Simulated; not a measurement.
# AlH₃+ (doublet): one geometry, many settings, part 2 of 2

Gaussian basis; the settings change from run to run. The steps go on from the part before.

## Step 7: CCSD on ROHF/6-31G

Input file in.yaml:

```yaml
crystal:
  periodic: [false, false, false]
  atoms:
    - {symbol: Al, position_ang: [0.000000, 0.074413, -0.095633]}
    - {symbol: H, position_ang: [0.000000, -1.372409, -0.753982]}
    - {symbol: H, position_ang: [0.420650, -0.309773, 1.656991]}
    - {symbol: H, position_ang: [-0.420650, -0.309773, 1.656991]}
basis:
  gaussian: {orbitals: 6-31G}
total_charge: 1
magnetization: {spin_polarized: false, initial_magnetization: 1}
correlation: {method: ccsd, electrons: outside_noble_gas}
accuracy: high
```

The run is started by

```console
$ dft run in.yaml --threads 1 --pin off --events-out ev --progress --plain --max-ram 2393MiB
```

The program printed:

```text
Functional definition: HF
  name "HF"
  cite "Fock, Z. Phys. 61, 126 (1930) doi:10.1007/BF01340294"
  parent pbe
  exchange = exact_x
  correlation = 0
417 factors; integrals over basis functions are off by at most 4.2e-9 eV
mean field evaluation 1: about -6618.6941 eV, gradient 6.7e0 eV
mean field evaluation 2: about -6618.6954 eV, gradient 6.7e0 eV
mean field evaluation 4: about -6619.2732 eV, gradient 5.7e-1 eV
mean field evaluation 8: about -6619.2810 eV, gradient 3.8e-4 eV
mean field evaluation 16: about -6619.2776 eV, gradient 1.0e-1 eV
mean field evaluation 32: about -6616.8209 eV, gradient 3.0e-2 eV
mean field -6619.28096938 eV, -243.2540889148 hartree, gradient 2.0e-8 eV, S^2 0.750000; 1 other end points of the search recorded, 0 dependent functions left out
determinant -6619.28096938 eV, -243.2540889148 hartree, with singles and doubles -6620.80616408 eV, -243.3101387865 hartree
determinant -6616.82087992 eV, -243.1636822946 hartree, with singles and doubles -6618.63252022 eV, -243.2302588480 hartree
5 core orbitals not correlated: weight in the atoms' cores, before any rotation towards them, 1.000 or more for the frozen orbitals, at most 0.000 for the correlated occupied ones
reference -6619.28096938 eV, -243.2540889148 hartree; 3, 2 occupied and 11, 12 virtual orbitals, 417 factors
second order -1.00955323 eV of doubles, -0.01162717 eV of singles
cycle   1  -1.52536504 eV  change   -1.7e-4 eV  update   3.2e-4
cycle   2  -1.52552789 eV  change   -1.6e-4 eV  update   1.9e-4
cycle   3  -1.52559242 eV  change   -6.5e-5 eV  update   8.4e-5
cycle   4  -1.52560816 eV  change   -1.6e-5 eV  update   3.9e-5
cycle   5  -1.52563950 eV  change   -3.1e-5 eV  update   1.2e-5
cycle   6  -1.52565227 eV  change   -1.3e-5 eV  update   3.5e-6
cycle   7  -1.52565429 eV  change   -2.0e-6 eV  update   1.0e-6
cycle   8  -1.52565343 eV  change    8.6e-7 eV  update   2.5e-7
cycle   9  -1.52565329 eV  change    1.4e-7 eV  update   5.5e-8
cycle  10  -1.52565331 eV  change   -1.6e-8 eV  update   2.5e-8
cycle  11  -1.52565330 eV  change    7.5e-9 eV  update   1.7e-8
cycle  12  -1.52565334 eV  change   -3.9e-8 eV  update   3.9e-8
cycle  13  -1.52565335 eV  change   -1.1e-8 eV  update   1.4e-8
cycle  14  -1.52565335 eV  change   -5.5e-9 eV  update   4.3e-9
cycle  15  -1.52565335 eV  change   -1.0e-9 eV  update   1.3e-9
cycle  16  -1.52565335 eV  change  -2.8e-10 eV  update  3.8e-10
Total energy: -6620.80662273 eV, -243.3101556415 hartree
```

Wall time 0.27 s (1 thread of Intel Xeon 6975P-C, shared host).

From the report: correlation -1.5257 eV; T1 0.027; largest double amplitude 0.05.

## Step 8: NEVPT2(3,10)/6-31G

Edit in.yaml of step 7 so:

```diff
@@ -11,3 +11,2 @@
 magnetization: {spin_polarized: false, initial_magnetization: 1}
-correlation: {method: ccsd, electrons: outside_noble_gas}
-accuracy: high
+correlation: {method: sc_nevpt2, electrons: outside_noble_gas, active_space: {window: {electrons: 3, orbitals: 10}}}
```

The command is unchanged.

The program printed:

```text
Functional definition: HF
  name "HF"
  cite "Fock, Z. Phys. 61, 126 (1930) doi:10.1007/BF01340294"
  parent pbe
  exchange = exact_x
  correlation = 0
234 factors; integrals over basis functions are off by at most 9.3e-4 eV
mean field evaluation 1: about -6618.6949 eV, gradient 6.7e0 eV
mean field evaluation 2: about -6618.6956 eV, gradient 6.7e0 eV
mean field evaluation 4: about -6619.2731 eV, gradient 5.6e-1 eV
mean field evaluation 8: about -6619.2809 eV, gradient 3.7e-4 eV
mean field -6619.28091802 eV, -243.2540870274 hartree, gradient 1.9e-6 eV, S^2 0.750000; 0 other end points of the search recorded, 0 dependent functions left out
reference -6619.28091802 eV, -243.2540870274 hartree; 8, 7 occupied and 11, 12 virtual orbitals, 234 factors
state -6620.01175937 eV, -243.2809449518 hartree
state -6620.01175937 eV, -243.2809449518 hartree; corrected -6620.58798423 eV, -243.3021208249 hartree
WARN: 2 active orbitals are nearly empty or full. The corrections depend on them more than the energy does, and are more stable in an active space without them
Total energy: -6620.58798423 eV, -243.3021208249 hartree
```

Run time: 1.1 s. Hardware: 1 thread of Intel Xeon 6975P-C, shared host.

From the report: 264 determinants; active occupations 1.95, 0.99, 0.03, 0.02, 0.01, 0.00, 0.00, 0.00, 0.00, 0.00. The report marks this result as in doubt.

## Step 9: MRCISD+Q(relaxed)(3,2)/6-31++G**

Edit in.yaml of step 8 so:

```diff
@@ -8,5 +8,5 @@
 basis:
-  gaussian: {orbitals: 6-31G}
+  gaussian: {orbitals: "6-31++G**"}
 total_charge: 1
 magnetization: {spin_polarized: false, initial_magnetization: 1}
-correlation: {method: sc_nevpt2, electrons: outside_noble_gas, active_space: {window: {electrons: 3, orbitals: 10}}}
+correlation: {method: fic_mrcisd_q_relaxed, electrons: valence, active_space: {window: {electrons: 3, orbitals: 2}}}
```

The command is unchanged.

The program printed:

```text
Functional definition: HF
  name "HF"
  cite "Fock, Z. Phys. 61, 126 (1930) doi:10.1007/BF01340294"
  parent pbe
  exchange = exact_x
  correlation = 0
351 factors; integrals over basis functions are off by at most 1.3e-3 eV
mean field evaluation 1: about -6619.3886 eV, gradient 7.7e0 eV
mean field evaluation 2: about -6619.3913 eV, gradient 7.7e0 eV
mean field evaluation 4: about -6620.1172 eV, gradient 7.7e-1 eV
mean field evaluation 8: about -6620.1320 eV, gradient 1.1e-3 eV
mean field -6620.13197780 eV, -243.2853628977 hartree, gradient 1.7e-6 eV, S^2 0.750000; 0 other end points of the search recorded, 0 dependent functions left out
reference -6620.13197780 eV, -243.2853628977 hartree; 8, 7 occupied and 33, 34 virtual orbitals, 351 factors
state -6620.13197780 eV, -243.2853628977 hartree
contracted CI cycle   1: correlation 0.00000000 eV, 0.0000000000 hartree, residual 1.15e1 eV
contracted CI cycle   2: correlation -1.95459670 eV, -0.0718301040 hartree, residual 2.42e0 eV
contracted CI cycle   3: correlation -2.04932083 eV, -0.0753111513 hartree, residual 6.43e-1 eV
contracted CI cycle   4: correlation -2.05972526 eV, -0.0756935073 hartree, residual 2.87e-1 eV
contracted CI cycle   5: correlation -2.06213196 eV, -0.0757819517 hartree, residual 1.21e-1 eV
contracted CI cycle   6: correlation -2.06246467 eV, -0.0757941785 hartree, residual 3.83e-2 eV
contracted CI cycle   7: correlation -2.06249881 eV, -0.0757954332 hartree, residual 1.31e-2 eV
contracted CI cycle   8: correlation -2.06250282 eV, -0.0757955805 hartree, residual 4.09e-3 eV
contracted CI cycle   9: correlation -2.06250317 eV, -0.0757955934 hartree, residual 1.25e-3 eV
contracted CI cycle  10: correlation -2.06250320 eV, -0.0757955946 hartree, residual 3.87e-4 eV
state -6620.13197780 eV, -243.2853628977 hartree; corrected -6622.29741868 eV, -243.3649413821 hartree
WARN: 1 active orbitals are nearly empty or full. The corrections depend on them more than the energy does, and are more stable in an active space without them
Total energy: -6622.29741868 eV, -243.3649413821 hartree
```

It took 0.39 s on 1 thread of Intel Xeon 6975P-C, shared host.

From the report: 2 determinants; active occupations 2.00, 1.00. The report marks this result as in doubt.

## Step 10: MRCISD+Q(5,7)/6-31G

Edit in.yaml of step 9 so:

```diff
@@ -8,5 +8,5 @@
 basis:
-  gaussian: {orbitals: "6-31++G**"}
+  gaussian: {orbitals: 6-31G}
 total_charge: 1
 magnetization: {spin_polarized: false, initial_magnetization: 1}
-correlation: {method: fic_mrcisd_q_relaxed, electrons: valence, active_space: {window: {electrons: 3, orbitals: 2}}}
+correlation: {method: fic_mrcisd_q, electrons: all, active_space: {window: {electrons: 5, orbitals: 7}}}
```

Same command.

The program printed:

```text
Functional definition: HF
  name "HF"
  cite "Fock, Z. Phys. 61, 126 (1930) doi:10.1007/BF01340294"
  parent pbe
  exchange = exact_x
  correlation = 0
234 factors; integrals over basis functions are off by at most 9.3e-4 eV
mean field evaluation 1: about -6618.6949 eV, gradient 6.7e0 eV
mean field evaluation 2: about -6618.6956 eV, gradient 6.7e0 eV
mean field evaluation 4: about -6619.2731 eV, gradient 5.6e-1 eV
mean field evaluation 8: about -6619.2809 eV, gradient 3.7e-4 eV
mean field -6619.28091802 eV, -243.2540870274 hartree, gradient 1.9e-6 eV, S^2 0.750000; 0 other end points of the search recorded, 0 dependent functions left out
reference -6619.28091802 eV, -243.2540870274 hartree; 8, 7 occupied and 11, 12 virtual orbitals, 234 factors
state -6620.63218756 eV, -243.3037452671 hartree
contracted CI cycle   1: correlation 0.00000000 eV, 0.0000000000 hartree, residual 4.96e0 eV
contracted CI cycle   2: correlation -0.24762507 eV, -0.0091000535 hartree, residual 1.20e0 eV
contracted CI cycle   3: correlation -0.26630661 eV, -0.0097865874 hartree, residual 2.88e-1 eV
contracted CI cycle   4: correlation -0.26749496 eV, -0.0098302583 hartree, residual 7.33e-2 eV
contracted CI cycle   5: correlation -0.26757623 eV, -0.0098332449 hartree, residual 2.16e-2 eV
contracted CI cycle   6: correlation -0.26758350 eV, -0.0098335123 hartree, residual 6.08e-3 eV
contracted CI cycle   7: correlation -0.26758402 eV, -0.0098335312 hartree, residual 1.52e-3 eV
state -6620.63218756 eV, -243.3037452671 hartree; corrected -6620.90127566 eV, -243.3136340726 hartree
Total energy: -6620.90127566 eV, -243.3136340726 hartree
```

Run time: 1.2 s. Hardware: 1 thread of Intel Xeon 6975P-C, shared host.

From the report: 365 determinants; active occupations 1.97, 1.96, 1.00, 0.03, 0.03, 0.02, 0.01.

## Step 11: The runs in one table

Where basis and cores are those of an earlier FCI/cc-pVDZ run (-6622.7346 eV), and the state is the same kind, the miss against it is given. † marks a result that the program doubts.

| level | correlated | functions | energy (eV) | from FCI (meV) | time |
| --- | --- | --- | --- | --- | --- |
| NEVPT2(1,5)/cc-pVDZ † | outside noble gas | 33 | -6622.1114 | 623.2 | 0.21 s |
| CCSD/6-31G* (on PBE orbitals) | valence | 25 | -6621.5244 |  | 0.39 s |
| NEVPT4(SD)(5,5)/cc-pVDZ (mean of several states) | outside noble gas | 33 | -6621.5975 |  | 0.84 s |
| MRCISD+Q(3,6)/STO-3G | outside noble gas | 12 | -6544.3796 |  | 0.3 s |
| CCSD(T) on UHF/cc-pVDZ | all | 33 | -6622.8597 |  | 0.57 s |
| CCSD on ROHF/6-31G | outside noble gas | 19 | -6620.8066 |  | 0.27 s |
| NEVPT2(3,10)/6-31G † | outside noble gas | 19 | -6620.5880 |  | 1.1 s |
| MRCISD+Q(relaxed)(3,2)/6-31++G** † | valence | 41 | -6622.2974 |  | 0.39 s |
| MRCISD+Q(5,7)/6-31G | all | 19 | -6620.9013 |  | 1.2 s |

## Step 12: Results

What follows sums up all 2 parts.

| quantity | value |
| --- | --- |
| runs | 9 |
| quickest | NEVPT2(1,5)/cc-pVDZ †, 0.21 s |
| slowest | MRCISD+Q(5,7)/6-31G, 1.2 s |

In words: Total energies in different bases, with other cores or another treatment of relativity can't be set against each other. MRCISD+Q(5,7)/6-31G took 6 times as long as NEVPT2(1,5)/cc-pVDZ †; the jobs differ in more than the method.
